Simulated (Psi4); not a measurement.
**HBS (SMILES B=S): wB97M-V/def2-TZVPPD**

What is the energy change on altering one bond length of HBS at wB97M-V/def2-TZVPPD? 

Program for the calculation: Psi4 1.11.

**Experimental background.**

NIST CCCBDB quotes, for the gas: dipole moment 1.3 D.

The results are compared with them further down.

## Step 1: The structure to begin with

HBS: 3 atoms, total charge 0, spin state singlet. SMILES: `B=S`. The shape is that of a PBE0-D4/def2-TZVP optimisation.

Bond lengths: B1–S2 1.598 Å, B1–H3 1.175 Å. Angles: S2–B1–H3 180.0°.

## Step 2: The energy at wB97M-V/def2-TZVPPD

job.inp reads:

```
memory 2200 MB

molecule m {
  0 1
  B     -0.038660    -0.014560     0.134750
  S      0.399170     0.147640    -1.393290
  H     -0.360510    -0.133080     1.258530
  symmetry c1
}

set basis def2-TZVPPD
set puream true
set e_convergence 1e-09
set d_convergence 1e-08
set scf_type pk
set dft_radial_points 99
set dft_spherical_points 590

result, w = energy('wb97m-v', return_wfn=True)
print_variables()
```

Command:

```
$ psi4 -n 1 job.inp job.out
```

job.out:

```text
[...]
  Running in c1 symmetry.
[...]
  Nuclear repulsion =   31.801084826958359
[...]
  Multiplicity = 1
[...]
  Nalpha       = 11
  Nbeta        = 11
[...]
    Number of basis functions: 105
[...]
   @RKS iter   1:  -423.60249231823138   -5.75281e-01   3.37724e-03 DIIS/ADIIS
[...]
   @RKS iter  10:  -423.63675979941024   -3.52429e-12   3.03492e-09 DIIS
[...]
    Orbital Energies [Eh]
    ---------------------
    Doubly Occupied:
       1A    -89.180795     2A     -8.112677     3A     -6.960948
       4A     -6.018857     5A     -6.018685     6A     -6.018685
       7A     -0.848363     8A     -0.589182     9A     -0.478837
      10A     -0.392733    11A     -0.392733
[...]
  @RKS Final Energy:  -423.63675979941024
   => Energetics <=
    Nuclear Repulsion Energy =             31.8010848269583590
    One-Electron Energy =                -646.5903459246723060
    Two-Electron Energy =                 213.8715438589917710
    DFT Exchange-Correlation Energy =     -22.8108506013153658
    Empirical Dispersion Energy =           0.0000000000000000
    VV10 Nonlocal Energy =                  0.0918080406272716
    Total Energy =                       -423.6367597994102425
[...]
 Multipole Moments:
 ------------------------------------------------------------------------------------
     Multipole            Electronic (a.u.)      Nuclear  (a.u.)        Total (a.u.)
 ------------------------------------------------------------------------------------
 L = 1.  Multiply by 2.5417464519 to convert [e a0] to [Debye]
 Dipole X            :          0.4974492           -1.0652455           -0.5677963
 Dipole Y            :          0.0509275           -0.1098397           -0.0589122
 Dipole Z            :          0.0000000            0.0000000            0.0000000
 Magnitude           :                                                    0.5708443
[...]
```

Wall time 97 s (1 thread of Intel Xeon at 2.50GHz (Skylake/Cascade Lake), shared host); peak memory 1.1 GiB.

## Step 3: The distorted shape

input.in reads:

```
memory 2200 mb

molecule mol {
  B      0.009618     0.003218    -0.033820
  S      0.447448     0.165418    -1.561860
  H     -0.360510    -0.133080     1.258530
  symmetry c1
  no_reorient
  no_com
}

set basis def2-TZVPPD
set puream true
set e_convergence 1e-09
set d_convergence 1e-08
set scf_type pk
set dft_radial_points 99
set dft_spherical_points 590

result, w = energy("wb97m-v", return_wfn=True)
print_variables()
```

Command:

```
$ psi4 -i input.in -o input.out -n 1
```

input.out:

```text
[...]
  Running in c1 symmetry.
[...]
  Nuclear repulsion =   31.324854810120016
[...]
  Multiplicity = 1
[...]
  Nalpha       = 11
  Nbeta        = 11
[...]
    Number of basis functions: 105
[...]
   @RKS iter   1:  -423.58846385356486   -5.87315e-01   3.42640e-03 DIIS/ADIIS
[...]
   @RKS iter  10:  -423.62416194110699   -2.44427e-12   2.03601e-09 DIIS
[...]
    Orbital Energies [Eh]
    ---------------------
    Doubly Occupied:
       1A    -89.183183     2A     -8.115015     3A     -6.976127
       4A     -6.021292     5A     -6.020973     6A     -6.020973
       7A     -0.850796     8A     -0.561200     9A     -0.473372
      10A     -0.394629    11A     -0.394629
[...]
  @RKS Final Energy:  -423.62416194110699
   => Energetics <=
    Nuclear Repulsion Energy =             31.3248548101200157
    One-Electron Energy =                -645.6350194484247140
    Two-Electron Energy =                 213.3684813883958498
    DFT Exchange-Correlation Energy =     -22.7742320459325747
    Empirical Dispersion Energy =           0.0000000000000000
    VV10 Nonlocal Energy =                  0.0917533547345077
    Total Energy =                       -423.6241619411069905
[...]
 Multipole Moments:
 ------------------------------------------------------------------------------------
     Multipole            Electronic (a.u.)      Nuclear  (a.u.)        Total (a.u.)
 ------------------------------------------------------------------------------------
 L = 1.  Multiply by 2.5417464519 to convert [e a0] to [Debye]
 Dipole X            :        -13.0853106           12.9384786           -0.1468321
 Dipole Y            :         -4.8348033            4.7804364           -0.0543669
 Dipole Z            :         45.6775473          -45.1650780            0.5124693
 Magnitude           :                                                    0.5358547
[...]
```

It took 96 s on 1 thread of Intel Xeon at 2.50GHz (Skylake/Cascade Lake), shared host; peak memory 1.1 GiB.

## Step 4: What came out

Level: wB97M-V/def2-TZVPPD.

| quantity | value |
| --- | --- |
| first shape: total energy | -423.63676 Eh |
| first shape: dipole moment | 1.45 D |
| first shape: HOMO energy | -10.69 eV |
| first shape: LUMO energy | 0.63 eV |
| first shape: HOMO–LUMO gap | 11.32 eV |
| distorted shape: total energy | -423.62416 Eh |
| distorted shape: dipole moment | 1.36 D |
| distorted shape: HOMO energy | -10.74 eV |
| distorted shape: LUMO energy | 0.67 eV |
| distorted shape: HOMO–LUMO gap | 11.41 eV |
| energy change with the B1–H3 bond stretched from 1.175 to 1.351 Å | 0.343 eV |

With the B1–H3 bond stretched from 1.175 to 1.351 Å the energy rises by 0.34 eV (33.1 kJ/mol). The first shape isn't relaxed at this level, so the change isn't measured from a minimum. Experiment gives 1.30 D for the dipole moment (NIST CCCBDB), so the computed value is 0.15 D (12 %) too high.
